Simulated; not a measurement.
# BH₃O (singlet): wave-function methods side by side, cc-pVDZ

Aim: climb from Hartree-Fock through coupled cluster for BH₃O (singlet) at one geometry and basis, and see what each rung misses.

Method: cc-pVDZ, core rule «outside noble gas», up to 2 orbitals frozen; program: unnamed code, Gaussian basis.

Plan: UHF; CCSD(T) on RHF; BCCD(T) on RHF; CISD; CCSDT(Q) on RHF.

21 further runs of the same task are left out: 1 for a known fault of the program, 6 that didn't finish, 14 set aside as unsound or not needed.

### Step 1. What is computed

The geometry is a PBE0/def2-TZVP stationary point (not a proven minimum).

5 atoms, charge 0, spin multiplicity 1.

Atoms are counted from 1 here; the program's logs count them from 0.

Bond lengths: B1–O2 1.348 Å, B1–H3 1.202 Å, B1–H4 1.196 Å, O2–H5 0.961 Å. Angles: O2–B1–H3 120.6°, O2–B1–H4 116.8°, H3–B1–H4 122.6°, B1–O2–H5 113.5°.

In the tables R marks a restricted determinant and U an unrestricted one; energies count from the table's Hartree-Fock row.

### Step 2. UHF

in.yaml reads:

```yaml
crystal:
  periodic: [false, false, false]
  atoms:
    - {symbol: B, position_ang: [0.000000, 0.059110, 0.740549]}
    - {symbol: O, position_ang: [0.000000, -0.099827, -0.597826]}
    - {symbol: H, position_ang: [0.000000, 1.158248, 1.226704]}
    - {symbol: H, position_ang: [0.000000, -0.937399, 1.402080]}
    - {symbol: H, position_ang: [0.000000, 0.729726, -1.082284]}
basis:
  gaussian: {orbitals: cc-pVDZ}
magnetization: {spin_polarized: true, initial_magnetization: 0}
hamiltonian: {xc: hf}
output: {orbitals: {seedname: orbitals}}
```

Started as:

```console
> dft run in.yaml --threads 1 --pin off --events-out ev --progress --plain --max-ram 2393MiB
```

What it wrote:

```text
Functional definition: HF
  name "HF"
  cite "Fock, Z. Phys. 61, 126 (1930) doi:10.1007/BF01340294"
  parent pbe
  exchange = exact_x
  correlation = 0
388 factors; integrals over basis functions are off by at most 1.4e-3 eV
mean field evaluation 1: about -2755.7390 eV, gradient 2.0e1 eV
mean field evaluation 2: about -2755.7399 eV, gradient 2.0e1 eV
mean field evaluation 4: about -2757.3936 eV, gradient 1.5e0 eV
mean field evaluation 8: about -2757.4099 eV, gradient 3.6e-4 eV
mean field -2757.40986065 eV, -101.3329433394 hartree, gradient 1.4e-5 eV, S^2 0.000000; 0 other end points of the search recorded, 0 dependent functions left out
reference -2757.40986065 eV, -101.3329433394 hartree; 8, 8 occupied and 35, 35 virtual orbitals, 388 factors
Total energy: -2757.40986065 eV, -101.3329433394 hartree
```

Wall time 0.75 s (1 thread of Arm Neoverse V1, shared host).

From the report: ⟨S²⟩ of the determinant 0.000 (pure singlet: 0.00).

The unrestricted search falls back on the restricted solution.

### Step 3. CCSD(T) on RHF

in.yaml, as its differences from that of step 2:

```diff
@@ -10,4 +10,3 @@
   gaussian: {orbitals: cc-pVDZ}
-magnetization: {spin_polarized: true, initial_magnetization: 0}
-hamiltonian: {xc: hf}
-output: {orbitals: {seedname: orbitals}}
+magnetization: {spin_polarized: false}
+correlation: {method: ccsd_t, electrons: outside_noble_gas}
```

Launched as before.

What it wrote, cut to the lines that bear on the results:

```text
Functional definition: HF
  name "HF"
  cite "Fock, Z. Phys. 61, 126 (1930) doi:10.1007/BF01340294"
  parent pbe
[...]
388 factors; integrals over basis functions are off by at most 1.4e-3 eV
[...]
mean field -2757.40986065 eV, -101.3329433394 hartree, gradient 1.7e-6 eV, S^2 0.000000; 0 other end points of the search recorded, 0 dependent functions left out
2 core orbitals not correlated: weight in the atoms' cores, before any rotation towards them, 1.000 or more for the frozen orbitals, at most 0.000 for the correlated occupied ones
reference -2757.40986065 eV, -101.3329433394 hartree; 6, 6 occupied and 35, 35 virtual orbitals, 388 factors
second order -7.60526456 eV of doubles, -0.00000000 eV of singles
cycle   1  -7.91408056 eV  change   -3.1e-1 eV  update   7.0e-2
[...]
cycle   9  -8.19211194 eV  change    4.5e-7 eV  update   4.4e-6
perturbative correction -0.17804550 eV, -0.0065430514 hartree
Total energy: -2765.78001808 eV, -101.6405409516 hartree
```

It took 0.45 s on 1 thread of Arm Neoverse V1, shared host.

From the report: correlation -8.3702 eV; T1 0.016; largest double amplitude 0.05.

### Step 4. BCCD(T) on RHF

in.yaml, as its differences from that of step 3:

```diff
@@ -11,2 +11,2 @@
 magnetization: {spin_polarized: false}
-correlation: {method: ccsd_t, electrons: outside_noble_gas}
+correlation: {method: bccd_t, electrons: outside_noble_gas}
```

Same command.

What it wrote, cut to the lines that bear on the results:

```text
Functional definition: HF
  name "HF"
  cite "Fock, Z. Phys. 61, 126 (1930) doi:10.1007/BF01340294"
  parent pbe
[...]
388 factors; integrals over basis functions are off by at most 1.4e-3 eV
[...]
mean field -2757.40986065 eV, -101.3329433394 hartree, gradient 1.7e-6 eV, S^2 0.000000; 0 other end points of the search recorded, 0 dependent functions left out
2 core orbitals not correlated: weight in the atoms' cores, before any rotation towards them, 1.000 or more for the frozen orbitals, at most 0.000 for the correlated occupied ones
reference -2757.40986065 eV, -101.3329433394 hartree; 6, 6 occupied and 35, 35 virtual orbitals, 388 factors
second order -7.60526456 eV of doubles, -0.00000000 eV of singles
cycle   1  -7.91951181 eV  change   -3.1e-1 eV  update   7.0e-2
[...]
cycle   9  -8.17495723 eV  change   -4.7e-6 eV  update   5.7e-6
perturbative correction -0.19621403 eV, -0.0072107325 hartree
Total energy: -2765.78103191 eV, -101.6405782089 hartree
```

Run time: 0.55 s. Hardware: 1 thread of Arm Neoverse V1, shared host.

From the report: correlation -8.3712 eV; largest double amplitude 0.05.

### Step 5. CISD

in.yaml, as its differences from that of step 4:

```diff
@@ -10,3 +10,2 @@
   gaussian: {orbitals: cc-pVDZ}
-magnetization: {spin_polarized: false}
-correlation: {method: bccd_t, electrons: outside_noble_gas}
+correlation: {active_space: {ras: {orbitals: [6, 0, 35], electrons: 12, max_holes: 2, max_particles: 2}, fixed_orbitals: true}}
```

Same command.

What it wrote:

```text
Functional definition: HF
  name "HF"
  cite "Fock, Z. Phys. 61, 126 (1930) doi:10.1007/BF01340294"
  parent pbe
  exchange = exact_x
  correlation = 0
388 factors; integrals over basis functions are off by at most 1.4e-3 eV
mean field evaluation 1: about -2755.7390 eV, gradient 2.8e1 eV
mean field evaluation 2: about -2755.7399 eV, gradient 2.8e1 eV
mean field evaluation 4: about -2757.3936 eV, gradient 2.2e0 eV
mean field evaluation 8: about -2757.4099 eV, gradient 2.9e-4 eV
mean field -2757.40986065 eV, -101.3329433394 hartree, gradient 1.7e-6 eV, S^2 0.000000; 0 other end points of the search recorded, 0 dependent functions left out
reference -2757.40986065 eV, -101.3329433394 hartree; 8, 8 occupied and 35, 35 virtual orbitals, 388 factors
state -2765.03388307 eV, -101.6131209956 hartree
Total energy: -2765.03388307 eV, -101.6131209956 hartree
```

Wall time 0.96 s (1 thread of Arm Neoverse V1, shared host).

From the report: 33,521 determinants.

### Step 6. CCSDT(Q) on RHF

in.yaml, as its differences from that of step 5:

```diff
@@ -10,2 +10,3 @@
   gaussian: {orbitals: cc-pVDZ}
-correlation: {active_space: {ras: {orbitals: [6, 0, 35], electrons: 12, max_holes: 2, max_particles: 2}, fixed_orbitals: true}}
+magnetization: {spin_polarized: false}
+correlation: {method: ccsdt_q, electrons: outside_noble_gas}
```

Launched as before.

What it wrote, cut to the lines that bear on the results:

```text
Functional definition: HF
  name "HF"
  cite "Fock, Z. Phys. 61, 126 (1930) doi:10.1007/BF01340294"
  parent pbe
[...]
775 factors; integrals over basis functions are off by at most 2.4e-7 eV
[...]
mean field -2757.40989314 eV, -101.3329445333 hartree, gradient 1.7e-6 eV, S^2 0.000000; 0 other end points of the search recorded, 0 dependent functions left out
2 core orbitals not correlated: weight in the atoms' cores, before any rotation towards them, 1.000 or more for the frozen orbitals, at most 0.000 for the correlated occupied ones
reference -2757.40989314 eV, -101.3329445333 hartree; 6, 6 occupied and 35, 35 virtual orbitals, 775 factors
second order -7.60529688 eV of doubles, -0.00000000 eV of singles
cycle   1  -7.91407377 eV  change   -3.1e-1 eV  update   7.8e-2
[...]
cycle  13  -8.38316303 eV  change   -6.8e-7 eV  update   5.3e-7
perturbative correction -0.01727453 eV, -0.0006348271 hartree
Total energy: -2765.81033070 eV, -101.6416549196 hartree
```

Run time: 8.5 s. Hardware: 1 thread of Arm Neoverse V1, shared host.

From the report: correlation -8.4004 eV; T1 0.015; largest double amplitude 0.05.

### Step 7. The ladder

The yardstick is RCCSDT(Q), where the cluster series has nearly closed. Rows without a time come out of other runs: HF, MP2 and CCSD of CCSD(T), CCSDT of CCSDT(Q).

Differences are taken before rounding.

```csv
method,energy from the lowest RHF (kcal/mol),from RCCSDT(Q) (kcal/mol),time
RHF,0.00,+193.72,
RMP2,-175.38,+18.34,
CISD,-175.81,+17.91,0.96 s
RCCSD,-188.91,+4.80,
RCCSD(T),-193.02,+0.70,0.45 s
BCCD(T),-193.04,+0.68,0.55 s
RCCSDT,-193.32,+0.40,
RCCSDT(Q),-193.72,0,8.5 s
```

With the free atoms at the same levels and basis (separate runs), the atomisation energy is 17.522 eV at RCCSDT(Q), 17.506 eV at RCCSD(T), 13.959 eV at RHF.

### Step 8. Results

| quantity | value |
| --- | --- |
| RCCSDT(Q) below the RHF energy | -8.4005 eV |
| RMP2 from RCCSDT(Q) | +18.34 kcal/mol |
| RCCSD from RCCSDT(Q) | +4.80 kcal/mol |
| RCCSD(T) from RCCSDT(Q) | +0.70 kcal/mol |
| levels within 1 kcal/mol (43 meV) | RCCSD(T), BCCD(T), RCCSDT |
| T1 diagnostic | 0.016 |

What this shows: RCCSD(T) lands +0.70 kcal/mol from the yardstick (0.4 % of the correlation energy). These misses are within one basis, not against nature.
